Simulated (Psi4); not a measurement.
# C2H5N (SMILES C=NC) at wB97M-V/aug-cc-pVDZ

What is the energy change on altering one bond length of C2H5N at wB97M-V/aug-cc-pVDZ? 

The calculation is run with Psi4 1.11.

2 further runs of the same task are left out: 2 that didn't finish.

**Experimental background.**

NIST CCCBDB quotes, for the gas: dipole moment 1.53 D.

The runs below are set against these values where they give the same quantity.

### Step 1. The system as given

The species is C2H5N (8 atoms), meant as a singlet with charge 0. As SMILES, `C=NC`. Geometry: relaxed at PBE0-D4/def2-TZVP.

Bond lengths: C1–N2 1.257 Å, N2–C3 1.439 Å, C1–H4 1.100 Å, C1–H5 1.090 Å, C3–H6 1.100 Å, C3–H7 1.093 Å, C3–H8 1.093 Å. Angles: C1–N2–C3 117.9°, N2–C1–H4 123.2°, N2–C1–H5 119.4°, N2–C3–H6 113.7°, N2–C3–H7 109.0°, N2–C3–H8 109.1°, H4–C1–H5 117.3°, H6–C3–H7 109.1°, H6–C3–H8 109.1°, H7–C3–H8 106.7°.

### Step 2. A single-point energy at wB97M-V/aug-cc-pVDZ

File c2h5n.xyz:

```xyz
8
C2H5N
C     -0.710300     0.748600    -0.789300
N      0.446000     0.313400    -0.558400
C      0.623700    -0.564000     0.568100
H     -1.585200     0.492200    -0.173900
H     -0.872600     1.413800    -1.636900
H     -0.302900    -0.759200     1.127700
H      1.036200    -1.514100     0.218000
H      1.365100    -0.130600     1.244700
```

File c2h5n.py:

```python
import psi4

psi4.set_memory('1600 MB')
psi4.set_num_threads(1)
psi4.core.set_output_file('c2h5n.out', False)

with open('c2h5n.xyz') as f:
    atoms = ''.join(f.readlines()[2:])
mol = psi4.geometry('0 1\n' + atoms + 'symmetry c1')

psi4.set_options({
    'reference': 'rks',
    'puream': True,
    'e_convergence': 1e-09,
    'd_convergence': 1e-08,
    'scf_type': 'pk',
    'dft_radial_points': 99,
    'dft_spherical_points': 590,
})

energy_value = psi4.energy("wb97m-v/aug-cc-pVDZ", molecule=mol)
print('E =', round(energy_value, 9))
for k, v in sorted(psi4.core.scalar_variables().items()):
    print(f'{k:45s} {v:18.10f}')
```

Command:

```sh
$ python c2h5n.py
```

c2h5n.out:

```text
[...]
  Running in c1 symmetry.
[...]
  Nuclear repulsion =   72.513254301366899
[...]
  Multiplicity = 1
[...]
  Nalpha       = 12
  Nbeta        = 12
[...]
    Number of basis functions: 114
[...]
   @RKS iter   1:  -133.71081469791312   -5.10009e-01   4.92725e-03 DIIS/ADIIS
[...]
   @RKS iter  11:  -133.88401583378592   -1.06013e-11   5.50716e-09 DIIS
[...]
    Orbital Energies [Eh]
    ---------------------
    Doubly Occupied:
       1A    -14.527241     2A    -10.397350     3A    -10.377528
       4A     -1.055917     5A     -0.834461     6A     -0.696729
       7A     -0.589073     8A     -0.567785     9A     -0.541818
      10A     -0.478547    11A     -0.405910    12A     -0.358646
[...]
  @RKS Final Energy:  -133.88401583378592
   => Energetics <=
    Nuclear Repulsion Energy =             72.5132543013668993
    One-Electron Energy =                -322.6699483212167934
    Two-Electron Energy =                 129.7978672432149949
    DFT Exchange-Correlation Energy =     -13.6209113902566266
    Empirical Dispersion Energy =           0.0000000000000000
    VV10 Nonlocal Energy =                  0.0957223331056270
    Total Energy =                       -133.8840158337858952
[...]
 Multipole Moments:
 ------------------------------------------------------------------------------------
     Multipole            Electronic (a.u.)      Nuclear  (a.u.)        Total (a.u.)
 ------------------------------------------------------------------------------------
 L = 1.  Multiply by 2.5417464519 to convert [e a0] to [Debye]
 Dipole X            :          0.3597795           -0.8654080           -0.5056285
 Dipole Y            :          1.0023546           -1.1317762           -0.1294216
 Dipole Z            :         -1.4583502            1.7868560            0.3285058
 Magnitude           :                                                    0.6167059
[...]
```

On the terminal:

```text
E = -133.884015834
CURRENT ENERGY                                   -133.8840158338
CURRENT REFERENCE ENERGY                         -133.8840158338
DD SOLVATION ENERGY                                 0.0000000000
DFT FUNCTIONAL TOTAL ENERGY                      -133.8840158338
DFT TOTAL ENERGY                                 -133.8840158338
DFT VV10 ENERGY                                     0.0957223331
DFT XC ENERGY                                     -13.6209113903
GRID ELECTRONS ALPHA                               12.0000002766
GRID ELECTRONS BETA                                12.0000002766
GRID ELECTRONS TOTAL                               24.0000005532
NUCLEAR REPULSION ENERGY                           72.5132543014
ONE-ELECTRON ENERGY                              -322.6699483212
PCM POLARIZATION ENERGY                             0.0000000000
PE ENERGY                                           0.0000000000
SCF ITERATION ENERGY                             -133.8840158338
SCF ITERATIONS                                     11.0000000000
SCF TOTAL ENERGY                                 -133.8840158338
TWO-ELECTRON ENERGY                               129.7978672432
XC GRID RADIAL POINTS                              99.0000000000
XC GRID SPHERICAL POINTS                          590.0000000000
XC GRID TOTAL POINTS                           447205.0000000000
```


### Step 3. The distorted shape at the same level

File c2h5n.xyz:

```xyz
8
C2H5N
C     -0.579027     0.787071    -0.881637
N      0.577273     0.351871    -0.650737
C      0.754973    -0.525529     0.475763
H     -1.585200     0.492200    -0.173900
H     -0.741327     1.452271    -1.729237
H     -0.171627    -0.720729     1.035363
H      1.167473    -1.475629     0.125663
H      1.496373    -0.092129     1.152363
```

File run_ase.py:

```python
import numpy as np
from ase.calculators.psi4 import Psi4
from ase.io import read

atoms = read('c2h5n.xyz')
calc = Psi4(atoms=atoms, method='wb97m-v', basis='aug-cc-pVDZ', memory='1600MB', num_threads=1, charge=0, multiplicity=1, label='c2h5n')
calc.psi4.set_options({'puream': True, 'e_convergence': 1e-09, 'd_convergence': 1e-08, 'scf_type': 'pk', 'dft_radial_points': 99, 'dft_spherical_points': 590})
atoms.calc = calc

print(f'energy: {atoms.get_potential_energy():.6f} eV')
```

Command:

```sh
$ python run_ase.py
```

c2h5n.dat:

```text
[...]
  Running in c1 symmetry.
[...]
  Nuclear repulsion =   71.958024517231337
[...]
  Multiplicity = 1
[...]
  Nalpha       = 12
  Nbeta        = 12
[...]
    Number of basis functions: 114
[...]
   @RKS iter   1:  -133.69194712056654   -5.46911e-01   5.03117e-03 ADIIS/DIIS
[...]
   @RKS iter  11:  -133.87305998438345   -8.81073e-12   9.77741e-09 DIIS
[...]
    Orbital Energies [Eh]
    ---------------------
    Doubly Occupied:
       1A    -14.531265     2A    -10.412454     3A    -10.379042
       4A     -1.057521     5A     -0.834576     6A     -0.685058
       7A     -0.580583     8A     -0.561766     9A     -0.543261
      10A     -0.473637    11A     -0.407735    12A     -0.359816
[...]
  @RKS Final Energy:  -133.87305998438345
   => Energetics <=
    Nuclear Repulsion Energy =             71.9580245172313369
    One-Electron Energy =                -321.5707368221091542
    Two-Electron Energy =                 129.2232561576357739
    DFT Exchange-Correlation Energy =     -13.5792242554696792
    Empirical Dispersion Energy =           0.0000000000000000
    VV10 Nonlocal Energy =                  0.0956204183282620
    Total Energy =                       -133.8730599843834739
[...]
 Multipole Moments:
 ------------------------------------------------------------------------------------
     Multipole            Electronic (a.u.)      Nuclear  (a.u.)        Total (a.u.)
 ------------------------------------------------------------------------------------
 L = 1.  Multiply by 2.5417464519 to convert [e a0] to [Debye]
 Dipole X            :          0.5436084           -0.9740737           -0.4304653
 Dipole Y            :          1.0404445           -1.1636218           -0.1231773
 Dipole Z            :         -1.5663870            1.8632911            0.2969041
 Magnitude           :                                                    0.5372384
[...]
```

On the terminal:

```text
energy: -3642.871513 eV
```


### Step 4. Outcome

Level: wB97M-V/aug-cc-pVDZ.

| quantity | value |
| --- | --- |
| first shape: total energy | -133.88402 Eh |
| first shape: dipole moment | 1.57 D |
| first shape: HOMO energy | -9.76 eV |
| first shape: LUMO energy | 0.47 eV |
| first shape: HOMO–LUMO gap | 10.23 eV |
| distorted shape: total energy | -133.87306 Eh |
| distorted shape: dipole moment | 1.37 D |
| distorted shape: HOMO energy | -9.79 eV |
| distorted shape: LUMO energy | 0.48 eV |
| distorted shape: HOMO–LUMO gap | 10.27 eV |
| energy change with the C1–H4 bond stretched from 1.100 to 1.265 Å | 0.298 eV |

In words: With the C1–H4 bond stretched from 1.100 to 1.265 Å the energy rises by 0.30 eV (6.9 kcal/mol). The first shape isn't relaxed at this level, so the change isn't measured from a minimum. The measured dipole moment is 1.53 D (NIST CCCBDB); the computed value is 0.04 D (2.5 %) too high.

Cost: of two timed runs behind this (inputs of 8 atoms), the shorter needed 5.6 min of wall time and the longer 5.9 min, on one thread of Intel Xeon Platinum 8259CL (Skylake/Cascade Lake). The hosts were shared with other jobs.
